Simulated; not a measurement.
# Ge: computed property card

Ge:
```cif
data_Ge2
_chemical_formula_sum 'Ge2'
_space_group_name_H-M_alt 'P 1'
_space_group_IT_number 1
_cell_length_a 4.03040
_cell_length_b 4.03040
_cell_length_c 4.03040
_cell_angle_alpha 60.000
_cell_angle_beta 60.000
_cell_angle_gamma 60.000
loop_
_space_group_symop_operation_xyz
  'x, y, z'
loop_
_atom_site_label
_atom_site_type_symbol
_atom_site_fract_x
_atom_site_fract_y
_atom_site_fract_z
_atom_site_occupancy
Ge1 Ge 0.50000 0.50000 0.50000 1
Ge2 Ge 0.75000 0.75000 0.75000 1
```

Space group Fd-3m (No. 227), diamond; conventional cell a = 5.700 Å, b = 5.700 Å, c = 5.700 Å, α = 90.00°, β = 90.00°, γ = 90.00°.

Method: plane-wave PAW PBE+D3(BJ). Geometry: relaxed at this level of theory. Other levels are named where they apply.

### Cell and energy

```yaml
volume_per_atom: 23.15 Å³
density: 5.21 g/cm³
```

### Electronic structure

```yaml
electronic_character: no gap, with almost no states at the Fermi level (zero-gap or semimetallic)
Density of states at the Fermi level: 0.00 states/eV per atom (mean over ±0.08 eV)
HSE06 gap on the PBE+D3(BJ) cell: 0.64 eV (a hybrid on a coarse mesh can open a false gap in a semimetal)
```

### Mechanics

```yaml
Bulk modulus (Birch–Murnaghan fit): 62.4 GPa
Pressure derivative B′: 5.5
```

Measured values beside these (the calculation is for a static lattice, so differences also hold thermal and zero-point effects unless the basis says static lattice):

| quantity | measured | PBE+D3(BJ) | basis and source |
|---|---|---|---|
| gap (eV) | 0.79 | 0.00 (no spin–orbit coupling) | static lattice; measured zero-point renormalisation of 52 meV added back; as given in Anna Miglio, Véronique Brousseau-Couture, Emile Godbout et al., npj Computational Materials (2020), arXiv:2011.12765 |
| a (Å) | 5.644 | 5.700 | static lattice; 0 K; static lattice: zero-point anharmonic expansion removed; as given in Daniel Mejia-Rodriguez, S. B. Trickey, Physical review. B. (2018), arXiv:1807.09216 |
| B₀ (GPa) | 77.3 | 62.4 | static lattice; 0 K; low-temperature value with the zero-point effect removed; as given in arXiv:2110.11888 |

The cell was relaxed with PBE+D3(BJ) under the symmetry of its start. Scalar-relativistic: spin–orbit coupling is off unless named, which matters more the heavier the elements.

Potentials: the later of the program's two PAW sets.
